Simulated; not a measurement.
# Mg₂H (doublet): wave-function methods side by side at angle Mg2–Mg1–H3 = 122.5°, cc-pVDZ

Aim: climb from Hartree-Fock through coupled cluster and multireference methods for Mg₂H (doublet) at one geometry and basis, and see what each rung misses.

The runs use an electronic-structure code, Gaussian basis; cc-pVDZ, core rule «outside noble gas», up to 10 orbitals frozen.

The runs, in order: UHF; CCSD(T) on ROHF; CCSD(T) on UHF; BCCD(T) on ROHF; CISD as a restricted active space (open shells left free, so some higher excitations enter); CCSDT(Q) on ROHF; CCSDT(Q) on UHF; CASSCF and MRCISD+Q, 3 electrons in 3 orbitals; CASSCF and NEVPT2, 3 electrons in 3 orbitals; Full CI.

22 further runs of the same task are left out: 12 for a known fault of the program, 8 that didn't finish, 2 set aside as unsound or not needed. Runs told in other sessions of the task aren't counted.

## Step 1: What is computed

The geometry derives from a PBE0/def2-TZVP stationary point (not a proven minimum). One angle is set to the value named; bond lengths are kept.

3 atoms, charge 0, spin multiplicity 2.

Atoms are counted from 1 here; the program's logs count them from 0.

Bond lengths: Mg1–H3 1.736 Å.

In the tables R marks a restricted open-shell determinant and U an unrestricted one; 'pair' is the active space of 3 electrons in 3 orbitals; energies count from the table's Hartree-Fock row.

## Step 2: UHF

Contents of in.yaml:

```yaml
crystal:
  periodic: [false, false, false]
  atoms:
    - {symbol: Mg, position_ang: [-0.735151, 0.000000, 1.278173]}
    - {symbol: Mg, position_ang: [0.731014, 0.000000, -1.394292]}
    - {symbol: H, position_ang: [0.099775, 0.000000, 2.800043]}
basis:
  gaussian: {orbitals: cc-pVDZ}
magnetization: {spin_polarized: true, initial_magnetization: 1}
hamiltonian: {xc: hf}
output: {orbitals: {seedname: orbitals}}
```

Started as:

```sh
dft run in.yaml --threads 1 --pin off --events-out ev --progress --plain --max-ram 2393MiB
```

The log of the run:

```text
Functional definition: HF
  name "HF"
  cite "Fock, Z. Phys. 61, 126 (1930) doi:10.1007/BF01340294"
  parent pbe
  exchange = exact_x
  correlation = 0
370 factors; integrals over basis functions are off by at most 1.2e-3 eV
mean field evaluation 1: about -10877.1681 eV, gradient 5.0e0 eV
mean field evaluation 2: about -10877.2071 eV, gradient 5.0e0 eV
mean field evaluation 4: about -10877.8939 eV, gradient 1.0e0 eV
mean field evaluation 8: about -10877.9925 eV, gradient 1.5e-1 eV
mean field evaluation 16: about -10876.9404 eV, gradient 3.9e0 eV
mean field evaluation 32: about -10876.9417 eV, gradient 3.9e0 eV
mean field evaluation 64: about -10874.0903 eV, gradient 3.9e0 eV
mean field evaluation 96: about -10877.9916 eV, gradient 1.7e-1 eV
mean field -10877.99575614 eV, -399.7589706679 hartree, gradient 1.8e-5 eV, S^2 0.887519; 0 other end points of the search recorded, 0 dependent functions left out
reference -10877.99575614 eV, -399.7589706679 hartree; 13, 12 occupied and 28, 29 virtual orbitals, 370 factors
Total energy: -10877.99575614 eV, -399.7589706679 hartree
```

Wall time 0.48 s (1 thread of Arm Neoverse V1, shared host).

From the report: ⟨S²⟩ of the determinant 0.888 (pure doublet: 0.75).

## Step 3: CCSD(T) on ROHF

in.yaml, as its differences from that of step 2:

```diff
@@ -8,4 +8,4 @@
   gaussian: {orbitals: cc-pVDZ}
-magnetization: {spin_polarized: true, initial_magnetization: 1}
-hamiltonian: {xc: hf}
-output: {orbitals: {seedname: orbitals}}
+magnetization: {spin_polarized: false, initial_magnetization: 1}
+correlation: {method: ccsd_t, electrons: outside_noble_gas}
+output: {forces: true}
```

Launched as before.

The log of the run (excerpt; [...] marks lines left out):

```text
Functional definition: HF
  name "HF"
  cite "Fock, Z. Phys. 61, 126 (1930) doi:10.1007/BF01340294"
  parent pbe
[...]
370 factors; integrals over basis functions are off by at most 1.2e-3 eV
[...]
mean field -10877.79194192 eV, -399.7514806334 hartree, gradient 2.5e-6 eV, S^2 0.750000; 8 other end points of the search recorded, 0 dependent functions left out
[...]
determinant -10877.79194192 eV, -399.7514806334 hartree, with singles and doubles -10879.93004874 eV, -399.8300546098 hartree
determinant -10876.35325000 eV, -399.6986096805 hartree, with singles and doubles -10878.56165319 eV, -399.7797670010 hartree
determinant -10875.34210186 eV, -399.6614506717 hartree, with singles and doubles -10877.70910367 eV, -399.7484363840 hartree
determinant -10875.00202369 eV, -399.6489530295 hartree, with singles and doubles -10877.66880586 eV, -399.7469554667 hartree
determinant -10874.53201848 eV, -399.6316806566 hartree, with singles and doubles -10877.01775195 eV, -399.7230296767 hartree
10 core orbitals not correlated: weight in the atoms' cores, before any rotation towards them, 1.000 or more for the frozen orbitals, at most 0.000 for the correlated occupied ones
reference -10877.79194192 eV, -399.7514806334 hartree; 3, 2 occupied and 28, 29 virtual orbitals, 370 factors
second order -1.47521488 eV of doubles, -0.04481592 eV of singles
cycle   1  -2.13817380 eV  change   -6.7e-5 eV  update   2.5e-3
[...]
cycle  13  -2.13884543 eV  change    4.8e-7 eV  update   4.2e-7
perturbative correction -0.04529942 eV, -0.0016647231 hartree
[...]
Total energy: -10879.97608677 eV, -399.8317464761 hartree
Atom 0 at    -0.735151     0.000000     1.278173 Å, force     0.098875     0.000000     0.013194 eV/Å
Atom 1 at     0.731014     0.000000    -1.394292 Å, force    -0.012394    -0.000000    -0.138577 eV/Å
Atom 2 at     0.099775     0.000000     2.800043 Å, force    -0.086481    -0.000000     0.125382 eV/Å
Dipole moment:    -0.184496     0.000000    -0.414529 e Å
```

Run time: 2.2 s. Hardware: 1 thread of Arm Neoverse V1, shared host.

From the report: correlation -2.1841 eV; T1 0.049; largest double amplitude 0.09.

## Step 4: CCSD(T) on UHF

in.yaml, as its differences from that of step 3:

```diff
@@ -8,3 +8,3 @@
   gaussian: {orbitals: cc-pVDZ}
-magnetization: {spin_polarized: false, initial_magnetization: 1}
+magnetization: {spin_polarized: true, initial_magnetization: 1}
 correlation: {method: ccsd_t, electrons: outside_noble_gas}
```

Same command.

The log of the run (excerpt; [...] marks lines left out):

```text
Functional definition: HF
  name "HF"
  cite "Fock, Z. Phys. 61, 126 (1930) doi:10.1007/BF01340294"
  parent pbe
[...]
370 factors; integrals over basis functions are off by at most 1.2e-3 eV
[...]
mean field -10877.99575614 eV, -399.7589706679 hartree, gradient 3.0e-6 eV, S^2 0.887520; 7 other end points of the search recorded, 0 dependent functions left out
determinant -10877.99575614 eV, -399.7589706679 hartree, with singles and doubles -10879.93686793 eV, -399.8303052104 hartree
determinant -10876.39089453 eV, -399.6999930913 hartree, with singles and doubles -10878.56546986 eV, -399.7799072609 hartree
10 core orbitals not correlated: weight in the atoms' cores, before any rotation towards them, 1.000 or more for the frozen orbitals, at most 0.000 for the correlated occupied ones
reference -10877.99575614 eV, -399.7589706679 hartree; 3, 2 occupied and 28, 29 virtual orbitals, 370 factors
second order -1.29812334 eV of doubles, -0.00000000 eV of singles
cycle   1  -1.94107421 eV  change    3.8e-5 eV  update   2.0e-3
[...]
cycle  14  -1.94186360 eV  change    3.1e-7 eV  update   3.2e-7
perturbative correction -0.03835255 eV, -0.0014094303 hartree
[...]
Total energy: -10879.97597229 eV, -399.8317422692 hartree
Atom 0 at    -0.735151     0.000000     1.278173 Å, force     0.096981    -0.000000     0.016680 eV/Å
Atom 1 at     0.731014     0.000000    -1.394292 Å, force    -0.010784     0.000000    -0.140098 eV/Å
Atom 2 at     0.099775     0.000000     2.800043 Å, force    -0.086197    -0.000000     0.123418 eV/Å
Dipole moment:    -0.184396     0.000000    -0.415463 e Å
```

Wall time 2.3 s (1 thread of Arm Neoverse V1, shared host).

From the report: ⟨S²⟩ of the determinant 0.888 (pure doublet: 0.75); correlation -1.9802 eV; T1 0.051; largest double amplitude 0.08.

## Step 5: BCCD(T) on ROHF

in.yaml, as its differences from that of step 4:

```diff
@@ -8,4 +8,3 @@
   gaussian: {orbitals: cc-pVDZ}
-magnetization: {spin_polarized: true, initial_magnetization: 1}
-correlation: {method: ccsd_t, electrons: outside_noble_gas}
-output: {forces: true}
+magnetization: {spin_polarized: false, initial_magnetization: 1}
+correlation: {method: bccd_t, electrons: outside_noble_gas}
```

Same command.

The log of the run (excerpt; [...] marks lines left out):

```text
Functional definition: HF
  name "HF"
  cite "Fock, Z. Phys. 61, 126 (1930) doi:10.1007/BF01340294"
  parent pbe
[...]
370 factors; integrals over basis functions are off by at most 1.2e-3 eV
[...]
mean field -10877.79194192 eV, -399.7514806334 hartree, gradient 2.5e-6 eV, S^2 0.750000; 8 other end points of the search recorded, 0 dependent functions left out
[...]
determinant -10877.79194192 eV, -399.7514806334 hartree, with singles and doubles -10879.93004874 eV, -399.8300546098 hartree
determinant -10876.35325000 eV, -399.6986096805 hartree, with singles and doubles -10878.56165319 eV, -399.7797670010 hartree
determinant -10875.34210186 eV, -399.6614506717 hartree, with singles and doubles -10877.70910367 eV, -399.7484363840 hartree
determinant -10875.00202369 eV, -399.6489530295 hartree, with singles and doubles -10877.66880586 eV, -399.7469554667 hartree
determinant -10874.53201848 eV, -399.6316806566 hartree, with singles and doubles -10877.01775195 eV, -399.7230296767 hartree
10 core orbitals not correlated: weight in the atoms' cores, before any rotation towards them, 1.000 or more for the frozen orbitals, at most 0.000 for the correlated occupied ones
reference -10877.79194192 eV, -399.7514806334 hartree; 3, 2 occupied and 28, 29 virtual orbitals, 370 factors
second order -1.47521488 eV of doubles, -0.04481592 eV of singles
cycle   1  -2.14769028 eV  change   -9.6e-3 eV  update   9.6e-3
[...]
cycle  13  -2.14120273 eV  change   -7.2e-7 eV  update   3.1e-6
perturbative correction -0.04316512 eV, -0.0015862888 hartree
Total energy: -10879.97630977 eV, -399.8317546712 hartree
```

Wall time 1.7 s (1 thread of Arm Neoverse V1, shared host).

From the report: correlation -2.1844 eV; largest double amplitude 0.08.

## Step 6: CISD as a restricted active space (open shells left free, so some higher excitations enter)

in.yaml, as its differences from that of step 5:

```diff
@@ -9,2 +9,2 @@
 magnetization: {spin_polarized: false, initial_magnetization: 1}
-correlation: {method: bccd_t, electrons: outside_noble_gas}
+correlation: {active_space: {ras: {orbitals: [2, 1, 28], electrons: 5, max_holes: 2, max_particles: 2}, fixed_orbitals: true}}
```

The command is unchanged.

The log of the run:

```text
Functional definition: HF
  name "HF"
  cite "Fock, Z. Phys. 61, 126 (1930) doi:10.1007/BF01340294"
  parent pbe
  exchange = exact_x
  correlation = 0
370 factors; integrals over basis functions are off by at most 1.2e-3 eV
mean field evaluation 1: about -10877.1972 eV, gradient 5.4e0 eV
mean field evaluation 2: about -10877.2393 eV, gradient 5.5e0 eV
mean field evaluation 4: about -10877.7766 eV, gradient 6.2e-1 eV
mean field evaluation 8: about -10877.7901 eV, gradient 1.4e-1 eV
mean field evaluation 16: about -10877.7919 eV, gradient 2.5e-6 eV
mean field evaluation 32: about -10877.7803 eV, gradient 4.2e-1 eV
mean field -10877.79194192 eV, -399.7514806334 hartree, gradient 2.5e-6 eV, S^2 0.750000; 4 other end points of the search recorded, 0 dependent functions left out
reference -10877.79194192 eV, -399.7514806334 hartree; 13, 12 occupied and 28, 29 virtual orbitals, 370 factors
state -10879.83038577 eV, -399.8263920632 hartree
Total energy: -10879.83038577 eV, -399.8263920632 hartree
```

Run time: 0.6 s. Hardware: 1 thread of Arm Neoverse V1, shared host.

From the report: 4,981 determinants.

[end of part 1 of 2]
